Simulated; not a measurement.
# BH₄ (doublet): correlated methods under varied settings at distance B1–H5 = 0.997 Å

Aim: run BH₄ (doublet) at one geometry under a spread of methods and options, and see what each costs and gives.

Method: the settings change from run to run; program: unnamed code, Gaussian basis.

21 further runs of the same task are left out: 13 that didn't finish, 8 set aside as unsound or not needed.

## 1. What is computed

The geometry derives from a PBE0/def2-TZVP stationary point (not a proven minimum). One bond is set to the value named and the two fragments are kept rigid.

5 atoms, charge 0, spin multiplicity 2.

Atoms are counted from 1 here; the program's logs count them from 0.

Bond lengths: B1–H2 1.220 Å, B1–H3 1.220 Å, B1–H4 1.220 Å, B1–H5 0.997 Å. Angles: H2–B1–H3 96.8°, H2–B1–H4 96.8°, H2–B1–H5 139.9°, H3–B1–H4 139.9°, H3–B1–H5 96.8°, H4–B1–H5 96.8°.

## 2. MRCISD+Q(1,2)/6-31G

in.yaml reads:

```yaml
crystal:
  periodic: [false, false, false]
  atoms:
    - {symbol: B, position_ang: [0.005251, -0.010110, -0.010014]}
    - {symbol: H, position_ang: [0.419936, 0.802385, 0.800639]}
    - {symbol: H, position_ang: [-0.419076, -0.817804, 0.800447]}
    - {symbol: H, position_ang: [-0.407561, 0.798536, -0.825457]}
    - {symbol: H, position_ang: [0.350385, -0.674676, -0.668226]}
basis:
  gaussian: {orbitals: 6-31G}
magnetization: {spin_polarized: false, initial_magnetization: 1}
correlation: {method: fic_mrcisd_q, electrons: valence, active_space: {window: {electrons: 1, orbitals: 2}, states: [{multiplicity: 2, weights: [1, 1]}], root: 1}}
scf: {lower_state_search: off}
```

Run with:

```bash
dft run in.yaml --threads 1 --pin off --events-out ev --progress --plain --max-ram 2393MiB
```

Output:

```text
Functional definition: HF
  name "HF"
  cite "Fock, Z. Phys. 61, 126 (1930) doi:10.1007/BF01340294"
  parent pbe
  exchange = exact_x
  correlation = 0
these checks for a lower state are left out or cut short: stability, starts, cluster_reference, orbital_swaps, neighbouring_geometries, increment
393 factors; integrals over basis functions are off by at most 6.9e-8 eV
mean field evaluation 1: about -729.4884 eV, gradient 9.8e0 eV
mean field evaluation 2: about -729.4895 eV, gradient 9.8e0 eV
mean field evaluation 4: about -729.8346 eV, gradient 2.9e-1 eV
mean field evaluation 8: about -729.8351 eV, gradient 2.2e-6 eV
mean field -729.83513695 eV, -26.8209465827 hartree, gradient 4.6e-6 eV, S^2 0.750000; 0 other end points of the search recorded, 0 dependent functions left out
reference -729.83513695 eV, -26.8209465827 hartree; 5, 4 occupied and 12, 13 virtual orbitals, 393 factors
state -729.81837898 eV, -26.8203307388 hartree
state -721.65707830 eV, -26.5204084708 hartree
contracted CI cycle   1: correlation 0.00000000 eV, 0.0000000000 hartree, residual 1.15e1 eV
contracted CI cycle   2: correlation -2.39867418 eV, -0.0881496503 hartree, residual 1.63e0 eV
contracted CI cycle   3: correlation -2.46792781 eV, -0.0906946742 hartree, residual 4.52e-1 eV
contracted CI cycle   4: correlation -2.47364030 eV, -0.0909046043 hartree, residual 1.48e-1 eV
contracted CI cycle   5: correlation -2.47420540 eV, -0.0909253715 hartree, residual 3.89e-2 eV
contracted CI cycle   6: correlation -2.47423411 eV, -0.0909264264 hartree, residual 9.62e-3 eV
contracted CI cycle   7: correlation -2.47423634 eV, -0.0909265084 hartree, residual 2.58e-3 eV
contracted CI cycle   8: correlation -2.47423655 eV, -0.0909265160 hartree, residual 1.04e-3 eV
state -729.81837898 eV, -26.8203307388 hartree; corrected -732.43196144 eV, -26.9163781226 hartree
contracted CI cycle   1: correlation 0.00000000 eV, 0.0000000000 hartree, residual 1.18e1 eV
contracted CI cycle   2: correlation -2.97540010 eV, -0.1093439367 hartree, residual 2.36e0 eV
contracted CI cycle   3: correlation -3.18976553 eV, -0.1172217213 hartree, residual 9.16e-1 eV
contracted CI cycle   4: correlation -3.25342739 eV, -0.1195612515 hartree, residual 1.06e0 eV
contracted CI cycle   5: correlation -3.07473377 eV, -0.1129943820 hartree, residual 2.45e0 eV
contracted CI cycle   6: correlation -3.17626995 eV, -0.1167257676 hartree, residual 6.26e-1 eV
contracted CI cycle   7: correlation -3.18609433 eV, -0.1170868072 hartree, residual 2.49e-1 eV
contracted CI cycle   8: correlation -3.18761998 eV, -0.1171428736 hartree, residual 7.27e-2 eV
contracted CI cycle   9: correlation -3.18791722 eV, -0.1171537969 hartree, residual 6.28e-2 eV
contracted CI cycle  10: correlation -3.18889756 eV, -0.1171898238 hartree, residual 2.20e-1 eV
contracted CI cycle  11: correlation -3.18755985 eV, -0.1171406639 hartree, residual 9.08e-2 eV
contracted CI cycle  12: correlation -3.18779693 eV, -0.1171493765 hartree, residual 3.26e-2 eV
contracted CI cycle  13: correlation -3.18783105 eV, -0.1171506304 hartree, residual 1.21e-2 eV
contracted CI cycle  14: correlation -3.18783548 eV, -0.1171507929 hartree, residual 4.04e-3 eV
contracted CI cycle  15: correlation -3.18783642 eV, -0.1171508278 hartree, residual 3.81e-3 eV
contracted CI cycle  16: correlation -3.18783407 eV, -0.1171507411 hartree, residual 8.41e-3 eV
contracted CI cycle  17: correlation -3.18783524 eV, -0.1171507843 hartree, residual 2.00e-3 eV
contracted CI cycle  18: correlation -3.18783534 eV, -0.1171507880 hartree, residual 6.82e-4 eV
contracted CI cycle  19: correlation -3.18783535 eV, -0.1171507885 hartree, residual 2.45e-4 eV
contracted CI cycle  20: correlation -3.18783536 eV, -0.1171507886 hartree, residual 1.58e-4 eV
state -721.65707830 eV, -26.5204084708 hartree; corrected -725.23142629 eV, -26.6517633365 hartree
Total energy: -725.23142629 eV, -26.6517633365 hartree
Checks for a lower state left out: stability, starts, cluster_reference, orbital_swaps, neighbouring_geometries, increment
```

It took 0.24 s on 1 thread of Arm Neoverse V2, shared host.

From the report: 2 determinants; active occupations (of the averaged states) 0.50, 0.50.

## 3. CCSD on UHF/6-31G

in.yaml reads:

```yaml
crystal:
  periodic: [false, false, false]
  atoms:
    - {symbol: B, position_ang: [0.005251, -0.010110, -0.010014]}
    - {symbol: H, position_ang: [0.419936, 0.802385, 0.800639]}
    - {symbol: H, position_ang: [-0.419076, -0.817804, 0.800447]}
    - {symbol: H, position_ang: [-0.407561, 0.798536, -0.825457]}
    - {symbol: H, position_ang: [0.350385, -0.674676, -0.668226]}
basis:
  gaussian: {orbitals: 6-31G}
magnetization: {spin_polarized: true, initial_magnetization: 1}
correlation: {method: ccsd, electrons: outside_noble_gas}
```

Launched as before.

Output:

```text
Functional definition: HF
  name "HF"
  cite "Fock, Z. Phys. 61, 126 (1930) doi:10.1007/BF01340294"
  parent pbe
  exchange = exact_x
  correlation = 0
254 factors; integrals over basis functions are off by at most 2.4e-4 eV
mean field evaluation 1: about -729.5106 eV, gradient 7.2e0 eV
mean field evaluation 2: about -729.5117 eV, gradient 7.2e0 eV
mean field evaluation 4: about -729.9159 eV, gradient 6.0e-1 eV
mean field evaluation 8: about -729.9248 eV, gradient 3.1e-3 eV
mean field evaluation 16: about -729.9248 eV, gradient 4.1e-6 eV
mean field evaluation 32: about -726.8031 eV, gradient 2.5e-1 eV
mean field -729.92484630 eV, -26.8242433406 hartree, gradient 4.1e-6 eV, S^2 0.762124; 1 other end points of the search recorded, 0 dependent functions left out
determinant -729.92484630 eV, -26.8242433406 hartree, with singles and doubles -732.37619976 eV, -26.9143289186 hartree
determinant -726.80450471 eV, -26.7095729022 hartree, with singles and doubles -729.28604704 eV, -26.8007679007 hartree
1 core orbitals not correlated: weight in the atoms' cores, before any rotation towards them, 1.000 or more for the frozen orbitals, at most 0.000 for the correlated occupied ones
reference -729.92484630 eV, -26.8242433406 hartree; 4, 3 occupied and 12, 13 virtual orbitals, 254 factors
second order -1.84474156 eV of doubles, -0.00000000 eV of singles
cycle   1  -2.45161705 eV  change   -2.6e-4 eV  update   4.4e-4
cycle   2  -2.45195071 eV  change   -3.3e-4 eV  update   3.3e-4
cycle   3  -2.45187565 eV  change    7.5e-5 eV  update   8.9e-5
cycle   4  -2.45182448 eV  change    5.1e-5 eV  update   2.7e-5
cycle   5  -2.45183927 eV  change   -1.5e-5 eV  update   6.8e-6
cycle   6  -2.45184721 eV  change   -7.9e-6 eV  update   1.5e-6
cycle   7  -2.45184800 eV  change   -7.9e-7 eV  update   2.9e-7
Total energy: -732.37669430 eV, -26.9143470927 hartree
```

Wall time 0.24 s (1 thread of Arm Neoverse V2, shared host).

From the report: ⟨S²⟩ of the determinant 0.762 (pure doublet: 0.75); correlation -2.4518 eV; T1 0.013; largest double amplitude 0.06.

## 4. CCSD(T)/6-31G

Changes to in.yaml since step 3:

```diff
@@ -10,3 +10,5 @@
   gaussian: {orbitals: 6-31G}
-magnetization: {spin_polarized: true, initial_magnetization: 1}
-correlation: {method: ccsd, electrons: outside_noble_gas}
+magnetization: {spin_polarized: false, initial_magnetization: 1}
+hamiltonian: {xc: {name: r2SCAN}}
+correlation: {method: ccsd_t, electrons: outside_noble_gas}
+output: {forces: true}
```

Same command.

Output:

```text
Functional definition: r2SCAN
  name "r2SCAN"
  cite "Furness, Kaplan, Ning, Perdew & Sun, J. Phys. Chem. Lett. 11, 8208 (2020) doi:10.1021/acs.jpclett.0c02405"
  cite "Furness, Kaplan, Ning, Perdew & Sun, J. Phys. Chem. Lett. 11, 9248 (2020) doi:10.1021/acs.jpclett.0c03077"
  parent r2scan
  parameter k0 = 0.174
  parameter k1 = 0.065
  parameter a1 = 4.9479
  exchange = r2scan_x(k0 = k0, k1 = k1, a1 = a1)
  correlation = r2scan_c
254 factors; integrals over basis functions are off by at most 2.4e-4 eV
mean field evaluation 1: about -735.2570 eV, gradient 1.9e1 eV
mean field evaluation 2: about -735.2472 eV, gradient 1.9e1 eV
mean field evaluation 4: about -736.6180 eV, gradient 9.6e-1 eV
mean field evaluation 8: about -736.6240 eV, gradient 5.7e-3 eV
mean field -736.62402038 eV, -27.0704334473 hartree, gradient 4.4e-6 eV, S^2 0.750000; 0 other end points of the search recorded, 0 dependent functions left out
mean field evaluation 16: about -729.5106 eV, gradient 7.2e0 eV
1 core orbitals not correlated: weight in the atoms' cores, before any rotation towards them, 1.000 or more for the frozen orbitals, at most 0.000 for the correlated occupied ones
reference -729.76825983 eV, -26.8184888942 hartree; 4, 3 occupied and 12, 13 virtual orbitals, 254 factors
second order -1.93077285 eV of doubles, -0.07689767 eV of singles
cycle   1  -2.42641074 eV  change   -4.2e-1 eV  update   4.7e-2
cycle   2  -2.58824249 eV  change   -1.6e-1 eV  update   1.7e-2
cycle   3  -2.59517932 eV  change   -6.9e-3 eV  update   3.7e-3
cycle   4  -2.59591067 eV  change   -7.3e-4 eV  update   9.4e-4
cycle   5  -2.59559535 eV  change    3.2e-4 eV  update   3.5e-4
cycle   6  -2.59569274 eV  change   -9.7e-5 eV  update   1.9e-4
cycle   7  -2.59571255 eV  change   -2.0e-5 eV  update   8.4e-5
cycle   8  -2.59568261 eV  change    3.0e-5 eV  update   3.1e-5
cycle   9  -2.59569845 eV  change   -1.6e-5 eV  update   1.1e-5
cycle  10  -2.59569106 eV  change    7.4e-6 eV  update   2.6e-6
cycle  11  -2.59569072 eV  change    3.4e-7 eV  update   6.5e-7
perturbative correction -0.04104210 eV, -0.0015082692 hartree
the calculation of the forces begins
Total energy: -732.40499265 eV, -26.9153870380 hartree
Atom 0 at     0.005251    -0.010110    -0.010014 Å, force    -2.698658     5.345728     5.295171 eV/Å
Atom 1 at     0.419936     0.802385     0.800639 Å, force    -0.014718     0.174975     0.173842 eV/Å
Atom 2 at    -0.419076    -0.817804     0.800447 Å, force    -0.221558    -0.033759     0.392516 eV/Å
Atom 3 at    -0.407561     0.798536    -0.825457 Å, force    -0.218511     0.393868    -0.037641 eV/Å
Atom 4 at     0.350385    -0.674676    -0.668226 Å, force     3.153445    -5.880813    -5.823886 eV/Å
Dipole moment:    -0.001171    -0.003759    -0.003745 e Å
```

It took 1.4 s on 1 thread of Arm Neoverse V2, shared host.

From the report: correlation -2.6367 eV; T1 0.016; largest double amplitude 0.06. The orbitals are Kohn-Sham ones, so correlation energy and T1 don't compare with those on Hartree-Fock orbitals.

## 5. BCCD on ROHF/6-31G*

Changes to in.yaml since step 4:

```diff
@@ -9,6 +9,5 @@
 basis:
-  gaussian: {orbitals: 6-31G}
+  gaussian: {orbitals: "6-31G*", point_charges: [{charge: -1.00, position_ang: [3.498, -0.287, -0.669]}]}
 magnetization: {spin_polarized: false, initial_magnetization: 1}
-hamiltonian: {xc: {name: r2SCAN}}
-correlation: {method: ccsd_t, electrons: outside_noble_gas}
+correlation: {method: bccd, electrons: all}
 output: {forces: true}
```

The command is unchanged.

Output:

```text
Functional definition: HF
  name "HF"
  cite "Fock, Z. Phys. 61, 126 (1930) doi:10.1007/BF01340294"
  parent pbe
  exchange = exact_x
  correlation = 0
267 factors; integrals over basis functions are off by at most 4.6e-4 eV
mean field evaluation 1: about -729.8386 eV, gradient 1.0e1 eV
mean field evaluation 2: about -729.8403 eV, gradient 1.0e1 eV
mean field evaluation 4: about -730.2429 eV, gradient 3.3e-1 eV
mean field evaluation 8: about -730.2438 eV, gradient 1.0e-3 eV
mean field -730.24376754 eV, -26.8359634800 hartree, gradient 1.9e-6 eV, S^2 0.750000; 0 other end points of the search recorded, 0 dependent functions left out
mean field evaluation 16: about -729.8640 eV, gradient 8.1e0 eV
reference -730.24376754 eV, -26.8359634800 hartree; 5, 4 occupied and 18, 19 virtual orbitals, 267 factors
second order -2.74907086 eV of doubles, -0.06750991 eV of singles
cycle   1  -3.28316427 eV  change   -4.6e-1 eV  update   4.9e-2
cycle   2  -3.43636316 eV  change   -1.5e-1 eV  update   1.7e-2
cycle   3  -3.44943164 eV  change   -1.3e-2 eV  update   5.7e-3
cycle   4  -3.44861040 eV  change    8.2e-4 eV  update   2.5e-3
cycle   5  -3.44872696 eV  change   -1.2e-4 eV  update   1.1e-3
cycle   6  -3.44866982 eV  change    5.7e-5 eV  update   4.3e-4
cycle   7  -3.44875225 eV  change   -8.2e-5 eV  update   2.1e-4
cycle   8  -3.44868703 eV  change    6.5e-5 eV  update   8.2e-5
cycle   9  -3.44870804 eV  change   -2.1e-5 eV  update   2.1e-5
cycle  10  -3.44871096 eV  change   -2.9e-6 eV  update   5.1e-6
cycle  11  -3.44871085 eV  change    1.0e-7 eV  update   1.4e-6
the calculation of the forces begins
Total energy: -733.69247839 eV, -26.9627012663 hartree
Atom 0 at     0.005251    -0.010110    -0.010014 Å, force    -2.539352     5.422946     5.384389 eV/Å
Atom 1 at     0.419936     0.802385     0.800639 Å, force    -0.023497     0.072028     0.050956 eV/Å
Atom 2 at    -0.419076    -0.817804     0.800447 Å, force    -0.233064     0.084524     0.178920 eV/Å
Atom 3 at    -0.407561     0.798536    -0.825457 Å, force    -0.211413     0.156760     0.095471 eV/Å
Atom 4 at     0.350385    -0.674676    -0.668226 Å, force     3.092258    -5.741718    -5.725588 eV/Å
Dipole moment:     0.124047    -0.015137    -0.032800 e Å
```

It took 0.51 s on 1 thread of Arm Neoverse V2, shared host.

From the report: correlation -3.4487 eV; largest double amplitude 0.06.

[end of part 1 of 2]
